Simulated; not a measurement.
# BeMe(CN) (C2H3BeN): one molecule under many settings

How do the results and run time of BeMe(CN) (C2H3BeN) respond when the settings are drawn wide?

Method: the settings change from run to run; program: unnamed code, Gaussian basis.

## (1) The molecule

The geometry comes from an earlier relaxation with r2SCAN-D4 in a triple-zeta def2 set; it is a stationary point, not always the lowest conformer.

7 atoms, charge 0, spin multiplicity 1.

Atoms are counted from 1 here; the program's logs count them from 0.

Bond lengths: Be1–C2 1.663 Å, Be1–C6 1.669 Å, C2–H3 1.095 Å, C2–H4 1.096 Å, C2–H5 1.096 Å, C6–N7 1.158 Å. Angles: C2–Be1–C6 179.7°, Be1–C2–H3 112.3°, Be1–C2–H4 112.0°, Be1–C2–H5 112.1°, H3–C2–H4 106.7°, H3–C2–H5 106.7°, H4–C2–H5 106.7°, Be1–C6–N7 179.6°.

## (2) r2SCAN/cc-pVDZ

This run has charge -1, multiplicity 2.

The input, in.yaml:

```yaml
crystal:
  periodic: [false, false, false]
  atoms:
    - {symbol: Be, position_ang: [0.003096, 0.008365, -0.484957]}
    - {symbol: C, position_ang: [-0.001819, -0.011871, 1.178019]}
    - {symbol: H, position_ang: [0.761395, 0.648216, 1.604414]}
    - {symbol: H, position_ang: [0.190303, -1.014002, 1.577026]}
    - {symbol: H, position_ang: [-0.963829, 0.311617, 1.590596]}
    - {symbol: C, position_ang: [0.002648, 0.021901, -2.153812]}
    - {symbol: N, position_ang: [0.008207, 0.035774, -3.311276]}
basis:
  gaussian: {orbitals: cc-pVDZ}
total_charge: -1
magnetization: {spin_polarized: true, initial_magnetization: 1}
hamiltonian: {xc: {name: r2SCAN}}
scf: {omitted_lower_state_checks: [starts]}
```

The run is started by

```bash
$ dft run in.yaml --threads 4 --pin off --events-out ev --progress --plain --max-ram 3916MiB
```

Log:

```text
Functional definition: r2SCAN
  name "r2SCAN"
  cite "Furness, Kaplan, Ning, Perdew & Sun, J. Phys. Chem. Lett. 11, 8208 (2020) doi:10.1021/acs.jpclett.0c02405"
  cite "Furness, Kaplan, Ning, Perdew & Sun, J. Phys. Chem. Lett. 11, 9248 (2020) doi:10.1021/acs.jpclett.0c03077"
  parent r2scan
  parameter k0 = 0.174
  parameter k1 = 0.065
  parameter a1 = 4.9479
  exchange = r2scan_x(k0 = k0, k1 = k1, a1 = a1)
  correlation = r2scan_c
these checks for a lower state are left out or cut short: starts
870 factors; their error is unknown
mean field evaluation 1: about -4006.7772 eV, gradient 2.9e1 eV
mean field evaluation 2: about -4001.1269 eV, gradient 4.3e1 eV
mean field evaluation 4: about -4011.3855 eV, gradient 1.4e0 eV
mean field evaluation 8: about -4011.4052 eV, gradient 1.1e-1 eV
mean field evaluation 16: about -4011.3759 eV, gradient 1.9e-3 eV
mean field evaluation 32: about -4011.3760 eV, gradient 1.5e-5 eV
mean field -4011.37603025 eV, -147.4153501032 hartree, gradient 4.9e-6 eV, S^2 0.758929; 0 other end points of the search recorded, 0 dependent functions left out
reference -4011.37604497 eV, -147.4153506444 hartree; 14, 13 occupied and 57, 58 virtual orbitals, 870 factors
Total energy: -4011.37604497 eV, -147.4153506444 hartree
Checks for a lower state left out: starts
```

Wall time 5.5 s (4 threads of Arm Neoverse V1, shared host).

⟨S²⟩ 0.759.

## (3) rPW86-PBE/pcseg-2

in.yaml: that of step 2 with these lines changed.

```diff
@@ -11,6 +11,4 @@
 basis:
-  gaussian: {orbitals: cc-pVDZ}
-total_charge: -1
-magnetization: {spin_polarized: true, initial_magnetization: 1}
-hamiltonian: {xc: {name: r2SCAN}}
+  gaussian: {orbitals: pcseg-2}
+hamiltonian: {xc: {name: rPW86-PBE}}
 scf: {omitted_lower_state_checks: [starts]}
```

The command is unchanged.

Log:

```text
Functional definition: rPW86-PBE
  name "rPW86-PBE"
  cite "Murray, Lee & Langreth, J. Chem. Theory Comput. 5, 2754 (2009) doi:10.1021/ct900365q"
  cite "Perdew, Burke & Ernzerhof, Phys. Rev. Lett. 77, 3865 (1996) doi:10.1103/PhysRevLett.77.3865"
  parent pbe
  exchange = rpw86_x
  correlation = pbe_c
these checks for a lower state are left out or cut short: starts
761 factors; their error is unknown
mean field evaluation 1: about -4008.9554 eV, gradient 8.5e1 eV
mean field evaluation 2: about -3969.0687 eV, gradient 1.4e2 eV
mean field evaluation 4: about -4024.8079 eV, gradient 1.0e1 eV
mean field evaluation 8: about -4025.1079 eV, gradient 2.4e-1 eV
mean field evaluation 16: about -4025.0573 eV, gradient 6.5e-5 eV
mean field -4025.05732895 eV, -147.9181285570 hartree, gradient 6.5e-5 eV, S^2 0.000000; 0 other end points of the search recorded, 0 dependent functions left out
reference -4025.05744288 eV, -147.9181327441 hartree; 13, 13 occupied and 134, 134 virtual orbitals, 761 factors
Total energy: -4025.05744288 eV, -147.9181327441 hartree
Checks for a lower state left out: starts
```

Wall time 1.6 s (4 threads of Arm Neoverse V1, shared host).

## (4) PBE0/def2-TZVP

Options: charge +1, multiplicity 2, restricted open-shell orbitals, coordinates scaled by 0.92.

The input, in.yaml:

```yaml
crystal:
  periodic: [false, false, false]
  atoms:
    - {symbol: Be, position_ang: [0.002848, 0.007696, -0.446161]}
    - {symbol: C, position_ang: [-0.001673, -0.010921, 1.083777]}
    - {symbol: H, position_ang: [0.700483, 0.596358, 1.476061]}
    - {symbol: H, position_ang: [0.175079, -0.932882, 1.450864]}
    - {symbol: H, position_ang: [-0.886723, 0.286687, 1.463349]}
    - {symbol: C, position_ang: [0.002436, 0.020149, -1.981507]}
    - {symbol: N, position_ang: [0.007550, 0.032912, -3.046374]}
basis:
  gaussian: {orbitals: def2-TZVP}
total_charge: 1
magnetization: {spin_polarized: false, initial_magnetization: 1}
hamiltonian: {xc: {name: PBE0}}
scf: {omitted_lower_state_checks: [starts]}
```

Same command.

Log (excerpt; [...] marks lines left out):

```text
Functional definition: PBE0
  name "PBE0"
  cite "Adamo & Barone, J. Chem. Phys. 110, 6158 (1999) doi:10.1063/1.478522"
  cite "Perdew, Burke & Ernzerhof, Phys. Rev. Lett. 77, 3865 (1996) doi:10.1103/PhysRevLett.77.3865"
  parent pbe
[...]
788 factors; their error is unknown
[...]
mean field -3996.82174798 eV, -146.8804900950 hartree, gradient 2.5e-5 eV, S^2 0.750000; 0 other end points of the search recorded, 0 dependent functions left out
reference -3996.82177693 eV, -146.8804911589 hartree; 13, 12 occupied and 117, 118 virtual orbitals, 788 factors
Total energy: -3996.82177693 eV, -146.8804911589 hartree
Checks for a lower state left out: starts
```

Run time: 1.7 s. Hardware: 4 threads of Arm Neoverse V1, shared host.

## (5) wPBEh/pcseg-2

The input, in.yaml:

```yaml
crystal:
  periodic: [false, false, false]
  atoms:
    - {symbol: Be, position_ang: [0.003096, 0.008365, -0.484957]}
    - {symbol: C, position_ang: [-0.001819, -0.011871, 1.178019]}
    - {symbol: H, position_ang: [0.761395, 0.648216, 1.604414]}
    - {symbol: H, position_ang: [0.190303, -1.014002, 1.577026]}
    - {symbol: H, position_ang: [-0.963829, 0.311617, 1.590596]}
    - {symbol: C, position_ang: [0.002648, 0.021901, -2.153812]}
    - {symbol: N, position_ang: [0.008207, 0.035774, -3.311276]}
basis:
  gaussian: {orbitals: pcseg-2}
hamiltonian: {xc: {name: wPBEh}}
```

Same command.

Log (excerpt; [...] marks lines left out):

```text
Functional definition: wPBEh
  name "wPBEh"
  cite "Heyd, Scuseria & Ernzerhof, J. Chem. Phys. 118, 8207 (2003) doi:10.1063/1.1564060"
  cite "Krukau, Vydrov, Izmaylov & Scuseria, J. Chem. Phys. 125, 224106 (2006) doi:10.1063/1.2404663"
  cite "Heyd & Scuseria, J. Chem. Phys. 120, 7274 (2004) doi:10.1063/1.1668634"
  cite "Ernzerhof & Perdew, J. Chem. Phys. 109, 3313 (1998) doi:10.1063/1.476928"
  cite "Perdew, Burke & Ernzerhof, Phys. Rev. Lett. 77, 3865 (1996) doi:10.1103/PhysRevLett.77.3865"
  parent pbe
[...]
761 factors; their error is unknown
74 factors; integrals over basis functions are off by at most 1.5e-6 eV
[...]
mean field -4010.77531047 eV, -147.3932740586 hartree, gradient 2.2e-5 eV, S^2 0.000000; 0 other end points of the search recorded, 0 dependent functions left out
reference -4010.77535506 eV, -147.3932756973 hartree; 13, 13 occupied and 134, 134 virtual orbitals, 761 factors
Total energy: -4010.77535506 eV, -147.3932756973 hartree
```

Wall time 0.85 s (4 threads of Arm Neoverse V1, shared host).

## (6) All runs side by side

```csv
level,charge,multiplicity,geometry,functions,energy (eV),time
r2SCAN/cc-pVDZ,-1,2,relaxed,71,-4011.376,5.5 s
rPW86-PBE/pcseg-2,0,1,relaxed,147,-4025.057,1.6 s
PBE0/def2-TZVP,1,2,scaled,130,-3996.822,1.7 s
wPBEh/pcseg-2,0,1,relaxed,147,-4010.775,0.85 s
```

## (7) Outcome

| quantity | value |
| --- | --- |
| runs | 4 |
| quickest | wPBEh/pcseg-2, 0.85 s |
| slowest | r2SCAN/cc-pVDZ, 5.5 s |
| spread of total energies, same state and geometry | 14.3 eV |

What this shows: Run time spans a factor of 6, from wPBEh/pcseg-2 to r2SCAN/cc-pVDZ. The jobs differ in tasks and options as well as level. Total energies at one charge and spin differ by 14 eV between levels, so only differences within one level mean anything.
